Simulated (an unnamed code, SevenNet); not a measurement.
**Ladder of methods for the bulk modulus B0 of rock-salt LiI**

Reference value: 24 GPa (measured, 0 K, extrapolated to 0 K; as tabulated in Doll and Stoll (1998), arXiv:cond-mat/9801031).

```json
[
 {"level (code)": "SevenNet-0", "value (GPa)": "18.9", "cell (Å³/atom)": "27.33"},
 {"level (code)": "LDA (unnamed code)", "value (GPa)": "?", "cell (Å³/atom)": "24.45"},
 {"level (code)": "PBE (unnamed code)", "value (GPa)": "?", "cell (Å³/atom)": "27.27"},
 {"level (code)": "r²SCAN+SOC (unnamed code)", "value (GPa)": "20.7", "cell (Å³/atom)": "27.29"},
 {"level (code)": "HSE06 (unnamed code)", "value (GPa)": "20.6", "cell (Å³/atom)": "26.80"},
 {"level (code)": "Hartree–Fock (unnamed code)", "value (GPa)": "16.0", "cell (Å³/atom)": "30.94"}
]
```

**Question.** Complete the blanks.

**Answer.** 
- LDA (unnamed code), value (GPa): 25.7
- PBE (unnamed code), value (GPa): 19.8

Differences against the reference: SevenNet-0 -21 %, LDA +7.1 %, PBE -17.5 %, r²SCAN+SOC -13.8 %, HSE06 -14.2 %, Hartree–Fock -33 %.

Once the reference is moved by up to 5.3 % (a margin picked here for doubts on the reference and the settings, and for temperature and zero-point motion) and values within 1.7 % count as equal, the nearest can be LDA (+7.1 %), r²SCAN+SOC (-13.8 %) or HSE06 (-14.2 %). Farthest off among them: Hartree–Fock (-33 %).

The measured value isn't corrected to a static lattice, so vibrations enter the comparison.  Hartree–Fock: the cell is the largest in the table, in the same rock-salt phase, as the method leaves out electron correlation and with it the dispersion attraction between ions. Each level is taken at its own relaxed cell. Cutoffs and k meshes differ between the levels. The unnamed code's density-functional and Hartree–Fock values are scalar-relativistic unless marked +SOC, with PAW data made under PBE.

Machine-learned potentials (SevenNet-0) are trained on DFT data: a solid inside that data is no test of them.

Differences are worked out from the printed values.
